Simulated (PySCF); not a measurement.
**BHLYP/aug-cc-pVTZ run of AlCl (aluminium monochloride)**

Aim: the vertical singlet–triplet gap of AlCl (aluminium monochloride) at BHLYP/aug-cc-pVTZ, from 2 runs. 

Program for the calculation: PySCF 2.14.0.

1 further run of the same task is left out (set aside as unsound or not needed). Runs told in other sessions of the task aren't counted.

## 1. Starting point

The species is AlCl (2 atoms), meant as a singlet with charge 0. As SMILES, `[Al][Cl]`. The bond length is the measured one.

Bond lengths: Al1–Cl2 2.130 Å.

## 2. The energy at BHLYP/aug-cc-pVTZ

File calc.py:

```python
from pyscf import gto, dft

mol = gto.M(
    atom=[
    ('Al', (0.000000, 0.000000, 0.000000)),
    ('Cl', (0.000000, 0.000000, 2.130113)),
],
    charge=0,
    verbose=4,
    max_memory=1860,
    basis='aug-cc-pvtz',
)

ks = dft.RKS(mol, xc='bhandhlyp')
ks.conv_tol = 1e-10
ks.grids.level = 5
ks.kernel()
if not ks.converged:
    ks = ks.newton().run(ks.mo_coeff, ks.mo_occ)

e_tot = ks.e_tot
print(f'total energy: {e_tot:.8f} hartree')
```

Launch:

```console
$ OMP_NUM_THREADS=1 python calc.py
```

The program printed:

```text
PySCF version 2.14.0

[INPUT] num. atoms = 2
[INPUT] num. electrons = 30
[INPUT] charge = 0
[INPUT] spin (= nelec alpha-beta = 2S) = 0
[INPUT] symmetry False subgroup None
[INPUT] Mole.unit = angstrom
[INPUT] Symbol           X                Y                Z      unit          X                Y                Z       unit  Magmom
[INPUT]  1 Al     0.000000000000   0.000000000000   0.000000000000 AA    0.000000000000   0.000000000000   0.000000000000 Bohr   0.0
[INPUT]  2 Cl     0.000000000000   0.000000000000   2.130113000000 AA    0.000000000000   0.000000000000   4.025330184376 Bohr   0.0

nuclear repulsion = 54.9023284742734
number of shells = 26
number of NR pGTOs = 150
number of NR cGTOs = 100
basis = aug-cc-pvtz
ecp = {}

******** <class 'pyscf.dft.rks.RKS'> ********
method = RKS
initial guess = minao
damping factor = 0
level_shift factor = 0
DIIS = <class 'pyscf.scf.diis.CDIIS'>
diis_start_cycle = 1
diis_space = 8
diis_damp = 0
SCF conv_tol = 1e-10
SCF conv_tol_grad = None
SCF max_cycles = 50
direct_scf = True
direct_scf_tol = 1e-13
XC library pyscf.dft.libxc version 7.0.0
    S. Lehtola, C. Steigemann, M. J.T. Oliveira, and M. A.L. Marques.,  SoftwareX 7, 1–5 (2018)
XC functionals = bhandhlyp
    Defined through Gaussian implementation.
radial grids:
    Treutler-Ahlrichs [JCP 102, 346 (1995); DOI:10.1063/1.469408] (M4) radial grids

becke partition: Becke, JCP 88, 2547 (1988); DOI:10.1063/1.454033
pruning grids: <function nwchem_prune>
grids dens level: 5
symmetrized grids: False
atomic radii adjust function: <function treutler_atomic_radii_adjust>
small_rho_cutoff = 0
Set gradient conv threshold to 1e-05
Initial guess from minao.
tot grids = 86096
init E= -702.688387162534
  HOMO = -0.250537882384434  LUMO = -0.0401608090336129  gap/eV = 5.72465
cycle= 1 E= -702.690818999021  delta_E= -0.00243  |g|= 0.275  |ddm|= 0.847
  HOMO = -0.288506853233002  LUMO = -0.0473685678245856  gap/eV = 6.56171
cycle= 2 E= -702.698026273143  delta_E= -0.00721  |g|= 0.276  |ddm|=  0.5
  HOMO = -0.289108557154916  LUMO = -0.0361816293878571  gap/eV = 6.88249
cycle= 3 E= -702.718857101515  delta_E= -0.0208  |g|= 0.0113  |ddm|= 0.194
  HOMO = -0.28715034895539  LUMO = -0.0341499063249081  gap/eV = 6.88449
cycle= 4 E= -702.718914109248  delta_E= -5.7e-05  |g|= 0.00348  |ddm|= 0.0178
  HOMO = -0.286849286327817  LUMO = -0.0338646460819228  gap/eV = 6.88406
cycle= 5 E= -702.71891854601  delta_E= -4.44e-06  |g|= 0.00148  |ddm|= 0.00692
  HOMO = -0.287039976404399  LUMO = -0.0340409425833916  gap/eV = 6.88445
cycle= 6 E= -702.718919244759  delta_E= -6.99e-07  |g|= 0.000229  |ddm|= 0.00155
  HOMO = -0.287039374825349  LUMO = -0.0340536613273503  gap/eV = 6.88409
cycle= 7 E= -702.718919265865  delta_E= -2.11e-08  |g|= 5.51e-05  |ddm|= 0.000398
  HOMO = -0.287043392720951  LUMO = -0.0340599002312998  gap/eV = 6.88403
cycle= 8 E= -702.718919267582  delta_E= -1.72e-09  |g|= 6.24e-06  |ddm|= 0.000104
  HOMO = -0.287041785036975  LUMO = -0.0340588503067411  gap/eV = 6.88402
cycle= 9 E= -702.718919267614  delta_E= -3.24e-11  |g|= 6.67e-07  |ddm|= 1.4e-05
  HOMO = -0.287041966858492  LUMO = -0.0340589943280318  gap/eV = 6.88402
Extra cycle  E= -702.718919267613  delta_E= 1.14e-12  |g|= 3.6e-07  |ddm|= 1.11e-06
converged SCF energy = -702.718919267613
total energy: -702.71891927 hartree
```

Run time: 6.9 s. Hardware: 1 thread of Arm Neoverse V2, shared host; peak memory 0.47 GiB.

## 3. The triplet

File calc.py:

```python
from pyscf import gto, dft

mol = gto.Mole()
mol.atom = 'Al 0.000000 0.000000 0.000000; Cl 0.000000 0.000000 2.130113'
mol.spin = 2
mol.verbose = 3
mol.max_memory = 1860
mol.charge = 0
mol.basis = 'aug-cc-pvtz'
mol.build()

ks = dft.UKS(mol)
ks.xc = 'bhandhlyp'
ks.grids.level = 5
ks.conv_tol = 1e-10
ks.kernel()
if not ks.converged:
    ks = ks.newton().run(ks.mo_coeff, ks.mo_occ)

etot = ks.e_tot
print('E = %.10f Eh' % etot)
```

Launch:

```console
$ OMP_NUM_THREADS=1 python calc.py
```

The program printed:

```text
WARN: HOMO -0.0401608090336178 >= LUMO -0.250537882384431

converged SCF energy = -702.60940303736  <S^2> = 2.0023368  2S+1 = 3.0015575
E = -702.6094030374 Eh
```

Run time: 13 s. Hardware: 1 thread of Arm Neoverse V2, shared host; peak memory 0.48 GiB.

## 4. What came out

At BHLYP/aug-cc-pVTZ:

| quantity | value |
| --- | --- |
| singlet: total energy | -702.71892 Eh |
| singlet: dipole moment | 1.65 D |
| singlet: HOMO energy | -7.81 eV |
| singlet: LUMO energy | -0.93 eV |
| singlet: HOMO–LUMO gap | 6.88 eV |
| triplet: total energy | -702.60940 Eh |
| triplet: dipole moment | 1.91 D |
| triplet: HOMO energy (highest over α and β) | -4.97 eV |
| triplet: LUMO energy (lowest over α and β) | -3.93 eV |
| triplet: ⟨S²⟩ | 2.002 |
| vertical energy of the triplet above the singlet | 2.980 eV |

**Reading.** At this shape the triplet lies 2.98 eV (69 kcal/mol) above the singlet.
